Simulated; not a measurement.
**AlBH2 (singlet): wave-function methods side by side at distance B1–H3 = 4.124 Å, cc-pVDZ**

Aim: climb from Hartree-Fock through coupled cluster and multireference methods for AlBH2 (singlet) at one geometry and basis, and see what each rung misses.

Method: cc-pVDZ, core rule «outside noble gas», up to 6 orbitals frozen; program: unnamed code, Gaussian basis.

Plan: UHF; CCSD(T) on RHF; CCSD(T) on UHF; BCCD(T) on RHF; CISD; CCSDT(Q) on RHF; CCSDT(Q) on UHF; CASSCF and MRCISD+Q, 2 electrons in 2 orbitals; CASSCF and NEVPT2, 2 electrons in 2 orbitals; CASSCF and MRCISD+Q, 8 electrons in 10 orbitals; CASSCF and NEVPT2, 8 electrons in 10 orbitals.

12 further runs of the same task are left out: 7 that didn't finish, 5 set aside as unsound or not needed.

### 1 The system

The geometry derives from a PBE0/def2-TZVP stationary point (not a proven minimum). One bond is set to the value named and the two fragments are kept rigid.

4 atoms, charge 0, spin multiplicity 1.

Atoms are counted from 1 here; the program's logs count them from 0.

Bond lengths: B1–Al2 2.240 Å, B1–H4 1.206 Å. Angles: Al2–B1–H4 123.6°.

As a file:

| atom | x (Å) | y (Å) | z (Å) |
| --- | --- | --- | --- |
| B1 | 0.0000 | -0.0616 | 1.4439 |
| Al2 | 0.0000 | -0.0616 | -0.7965 |
| H3 | 0.0000 | 3.3751 | 3.7236 |
| H4 | 0.0000 | -1.0665 | 2.1106 |

In the tables R marks a restricted determinant and U an unrestricted one; 'pair' is the active space of 2 electrons in 2 orbitals; 'valence' is the active space of 8 electrons in 10 orbitals; energies count from the table's Hartree-Fock row.

### 2 UHF

in.yaml

```yaml
crystal:
  periodic: [false, false, false]
  atoms:
    - {symbol: B, position_ang: [0.000000, -0.061569, 1.443944]}
    - {symbol: Al, position_ang: [0.000000, -0.061569, -0.796507]}
    - {symbol: H, position_ang: [0.000000, 3.375085, 3.723589]}
    - {symbol: H, position_ang: [0.000000, -1.066549, 2.110580]}
basis:
  gaussian: {orbitals: cc-pVDZ}
magnetization: {spin_polarized: true, initial_magnetization: 0}
hamiltonian: {xc: hf}
output: {orbitals: {seedname: orbitals}}
```

Command:

```console
> dft run in.yaml --threads 1 --pin off --events-out ev --progress --plain --max-ram 2393MiB
```

Log, cut to the lines that bear on the results:

```text
Functional definition: HF
  name "HF"
  cite "Fock, Z. Phys. 61, 126 (1930) doi:10.1007/BF01340294"
  parent pbe
[...]
402 factors; integrals over basis functions are off by at most 6.4e-4 eV
[...]
mean field -7280.76388256 eV, -267.5631376050 hartree, gradient 4.8e-6 eV, S^2 1.444215; 11 other end points of the search recorded, 0 dependent functions left out
reference -7280.76388256 eV, -267.5631376050 hartree; 10, 10 occupied and 32, 32 virtual orbitals, 402 factors
Total energy: -7280.76388256 eV, -267.5631376050 hartree
```

Run time: 2 s. Hardware: 1 thread of Arm Neoverse V1, shared host.

From the report: ⟨S²⟩ of the determinant 1.444 (pure singlet: 0.00). The determinant is far from a pure spin state, so its energy mixes those of several spin states (harmless only where they are near-degenerate, as at dissociation).

The unrestricted solution breaks the spin symmetry, so the restricted determinant is unstable here.

### 3 CCSD(T) on RHF

in.yaml: that of step 2 with these lines changed.

```diff
@@ -9,4 +9,3 @@
   gaussian: {orbitals: cc-pVDZ}
-magnetization: {spin_polarized: true, initial_magnetization: 0}
-hamiltonian: {xc: hf}
-output: {orbitals: {seedname: orbitals}}
+magnetization: {spin_polarized: false}
+correlation: {method: ccsd_t, electrons: outside_noble_gas}
```

The command is unchanged.

Log, cut to the lines that bear on the results:

```text
Functional definition: HF
  name "HF"
  cite "Fock, Z. Phys. 61, 126 (1930) doi:10.1007/BF01340294"
  parent pbe
[...]
402 factors; integrals over basis functions are off by at most 6.4e-4 eV
[...]
mean field -7277.07412761 eV, -267.4275416116 hartree, gradient 1.1e-6 eV, S^2 0.000000; 6 other end points of the search recorded, 0 dependent functions left out; unrestricted orbitals would lower it
[...]
determinant -7277.07412761 eV, -267.4275416116 hartree, with singles and doubles -7283.24894004 eV, -267.6544617829 hartree
determinant -7273.05333568 eV, -267.2797802337 hartree, with singles and doubles -7280.70824913 eV, -267.5610931143 hartree
[...]
unrestricted determinant -7280.76388251 eV, -267.5631376033 hartree, S^2 1.4442
6 core orbitals not correlated: weight in the atoms' cores, before any rotation towards them, 1.000 or more for the frozen orbitals, at most 0.000 for the correlated occupied ones
reference -7277.07412761 eV, -267.4275416116 hartree; 4, 4 occupied and 32, 32 virtual orbitals, 402 factors
second order -4.64121603 eV of doubles, -0.00000000 eV of singles
cycle   1  -4.56957466 eV  change    -1.2e0 eV  update   1.9e-1
[...]
cycle  24  -6.86641346 eV  change    2.2e-6 eV  update   1.2e-6
perturbative correction -1.18778565 eV, -0.0436503175 hartree
WARN: the results are in doubt because among natural orbitals full CI differs from the method by +0.085 eV
Total energy: -7285.12832672 eV, -267.7235279696 hartree
In doubt: among natural orbitals full CI differs from the method by +0.085 eV
```

Wall time 2.8 s (1 thread of Arm Neoverse V1, shared host).

From the report: correlation -8.0542 eV; T1 0.143; largest double amplitude 0.86. The program marks this result as in doubt; its last lines say why.

### 4 CCSD(T) on UHF

in.yaml: that of step 3 with these lines changed.

```diff
@@ -9,3 +9,3 @@
   gaussian: {orbitals: cc-pVDZ}
-magnetization: {spin_polarized: false}
+magnetization: {spin_polarized: true, initial_magnetization: 0}
 correlation: {method: ccsd_t, electrons: outside_noble_gas}
```

The command is unchanged.

Log, cut to the lines that bear on the results:

```text
Functional definition: HF
  name "HF"
  cite "Fock, Z. Phys. 61, 126 (1930) doi:10.1007/BF01340294"
  parent pbe
[...]
402 factors; integrals over basis functions are off by at most 6.4e-4 eV
[...]
mean field -7280.76388256 eV, -267.5631376050 hartree, gradient 4.8e-6 eV, S^2 1.444214; 34 other end points of the search recorded, 0 dependent functions left out
determinant -7280.76388256 eV, -267.5631376050 hartree, with singles and doubles -7284.32327050 eV, -267.6939426992 hartree
determinant -7280.74211663 eV, -267.5623377219 hartree, with singles and doubles -7284.36843808 eV, -267.6956025771 hartree
determinant -7280.50975230 eV, -267.5537984902 hartree, with singles and doubles -7284.15366678 eV, -267.6877098774 hartree
determinant -7280.29740327 eV, -267.5459948073 hartree, with singles and doubles -7284.14209184 eV, -267.6872845064 hartree
[...]
determinant -7280.50975230 eV, -267.5537984902 hartree, with singles and doubles -7284.19855262 eV, -267.6893594018 hartree
determinant -7280.29740327 eV, -267.5459948073 hartree, with singles and doubles -7284.19627369 eV, -267.6892756526 hartree
determinant -7280.26792462 eV, -267.5449114870 hartree, with singles and doubles -7284.22186810 eV, -267.6902162297 hartree
6 core orbitals not correlated: weight in the atoms' cores, before any rotation towards them, 1.000 or more for the frozen orbitals, at most 0.000 for the correlated occupied ones
reference -7280.74211663 eV, -267.5623377219 hartree; 4, 4 occupied and 32, 32 virtual orbitals, 402 factors
second order -2.57012561 eV of doubles, -0.00000000 eV of singles
cycle   1  -3.63032593 eV  change    3.8e-6 eV  update   3.7e-6
[...]
cycle   3  -3.63031590 eV  change    4.8e-6 eV  update   1.9e-6
perturbative correction -0.10763042 eV, -0.0039553450 hartree
Total energy: -7284.48006295 eV, -267.6997047155 hartree
```

It took 16 s on 1 thread of Arm Neoverse V1, shared host.

From the report: ⟨S²⟩ of the determinant 1.263 (pure singlet: 0.00); correlation -3.7379 eV; T1 0.058; largest double amplitude 0.10. The determinant is far from a pure spin state, so its energy mixes those of several spin states (harmless only where they are near-degenerate, as at dissociation).

### 5 BCCD(T) on RHF

in.yaml: that of step 4 with these lines changed.

```diff
@@ -9,3 +9,3 @@
   gaussian: {orbitals: cc-pVDZ}
-magnetization: {spin_polarized: true, initial_magnetization: 0}
-correlation: {method: ccsd_t, electrons: outside_noble_gas}
+magnetization: {spin_polarized: false}
+correlation: {method: bccd_t, electrons: outside_noble_gas}
```

Launched as before.

Log, cut to the lines that bear on the results:

```text
Functional definition: HF
  name "HF"
  cite "Fock, Z. Phys. 61, 126 (1930) doi:10.1007/BF01340294"
  parent pbe
[...]
402 factors; integrals over basis functions are off by at most 6.4e-4 eV
[...]
mean field -7277.07412761 eV, -267.4275416116 hartree, gradient 1.1e-6 eV, S^2 0.000000; 6 other end points of the search recorded, 0 dependent functions left out; unrestricted orbitals would lower it
[...]
determinant -7277.07412761 eV, -267.4275416116 hartree, with singles and doubles -7283.24894004 eV, -267.6544617829 hartree
determinant -7273.05333568 eV, -267.2797802337 hartree, with singles and doubles -7280.70824913 eV, -267.5610931143 hartree
[...]
unrestricted determinant -7280.76388251 eV, -267.5631376033 hartree, S^2 1.4442
6 core orbitals not correlated: weight in the atoms' cores, before any rotation towards them, 1.000 or more for the frozen orbitals, at most 0.000 for the correlated occupied ones
reference -7277.07412761 eV, -267.4275416116 hartree; 4, 4 occupied and 32, 32 virtual orbitals, 402 factors
second order -4.64121603 eV of doubles, -0.00000000 eV of singles
cycle   1  -4.68375573 eV  change    -1.4e0 eV  update   1.9e-1
[...]
cycle  23  -6.88648288 eV  change    6.1e-7 eV  update   1.9e-6
perturbative correction -0.72712894 eV, -0.0267214956 hartree
WARN: these amplitudes may be one of several solutions (largest doubles amplitude 0.77, level shift 4.82 eV)
Total energy: -7284.68773943 eV, -267.7073366854 hartree
```

It took 3.1 s on 1 thread of Arm Neoverse V1, shared host.

From the report: correlation -7.6136 eV; largest double amplitude 0.77. The report flags that the cluster equations may have other roots.

### 6 CISD

in.yaml: that of step 5 with these lines changed.

```diff
@@ -9,3 +9,2 @@
   gaussian: {orbitals: cc-pVDZ}
-magnetization: {spin_polarized: false}
-correlation: {method: bccd_t, electrons: outside_noble_gas}
+correlation: {active_space: {ras: {orbitals: [4, 0, 32], electrons: 8, max_holes: 2, max_particles: 2}, fixed_orbitals: true}}
```

Launched as before.

Log:

```text
Functional definition: HF
  name "HF"
  cite "Fock, Z. Phys. 61, 126 (1930) doi:10.1007/BF01340294"
  parent pbe
  exchange = exact_x
  correlation = 0
402 factors; integrals over basis functions are off by at most 6.4e-4 eV
mean field evaluation 1: about -7273.9909 eV, gradient 1.5e1 eV
mean field evaluation 2: about -7273.9913 eV, gradient 1.5e1 eV
mean field evaluation 4: about -7275.4964 eV, gradient 1.0e1 eV
mean field evaluation 8: about -7277.0729 eV, gradient 3.1e-1 eV
mean field evaluation 16: about -7264.5389 eV, gradient 9.8e0 eV
mean field evaluation 32: about -7277.0671 eV, gradient 7.7e-1 eV
mean field evaluation 64: about -7276.9899 eV, gradient 2.1e0 eV
mean field -7277.07412761 eV, -267.4275416116 hartree, gradient 1.1e-6 eV, S^2 0.000000; 6 other end points of the search recorded, 0 dependent functions left out
reference -7277.07412761 eV, -267.4275416116 hartree; 10, 10 occupied and 32, 32 virtual orbitals, 402 factors
state -7282.65549841 eV, -267.6326532055 hartree
Total energy: -7282.65549841 eV, -267.6326532055 hartree
```

Wall time 0.82 s (1 thread of Arm Neoverse V1, shared host).

From the report: 12,833 determinants.

### 7 CCSDT(Q) on RHF

in.yaml: that of step 6 with these lines changed.

```diff
@@ -9,2 +9,3 @@
   gaussian: {orbitals: cc-pVDZ}
-correlation: {active_space: {ras: {orbitals: [4, 0, 32], electrons: 8, max_holes: 2, max_particles: 2}, fixed_orbitals: true}}
+magnetization: {spin_polarized: false}
+correlation: {method: ccsdt_q, electrons: outside_noble_gas}
```

The command is unchanged.

Log, cut to the lines that bear on the results:

```text
Functional definition: HF
  name "HF"
  cite "Fock, Z. Phys. 61, 126 (1930) doi:10.1007/BF01340294"
  parent pbe
[...]
745 factors; integrals over basis functions are off by at most 1.7e-7 eV
[...]
mean field -7277.07413877 eV, -267.4275420219 hartree, gradient 1.1e-6 eV, S^2 0.000000; 6 other end points of the search recorded, 0 dependent functions left out; unrestricted orbitals would lower it
determinant -7277.07413877 eV, -267.4275420219 hartree, with singles and doubles -7283.24895694 eV, -267.6544624040 hartree
determinant -7273.05337093 eV, -267.2797815290 hartree, with singles and doubles -7280.70827390 eV, -267.5610940244 hartree
[...]
unrestricted determinant -7280.76389662 eV, -267.5631381216 hartree, S^2 1.4442
6 core orbitals not correlated: weight in the atoms' cores, before any rotation towards them, 1.000 or more for the frozen orbitals, at most 0.000 for the correlated occupied ones
reference -7277.07413877 eV, -267.4275420219 hartree; 4, 4 occupied and 32, 32 virtual orbitals, 745 factors
second order -4.64127182 eV of doubles, -0.00000000 eV of singles
cycle   1  -4.56960551 eV  change    -1.2e0 eV  update   1.9e-1
[...]
cycle  34  -7.45302737 eV  change    1.9e-7 eV  update   2.1e-7
perturbative correction -0.03629676 eV, -0.0013338815 hartree
WARN: these amplitudes may be one of several solutions (largest doubles amplitude 0.97, level shift 4.82 eV)
Total energy: -7284.56346291 eV, -267.7027696073 hartree
```

Run time: 9.5 s. Hardware: 1 thread of Arm Neoverse V1, shared host.

From the report: correlation -7.4893 eV; T1 0.145; largest double amplitude 0.97. The report flags that the cluster equations may have other roots.

(Part 1 of 2 ends here.)
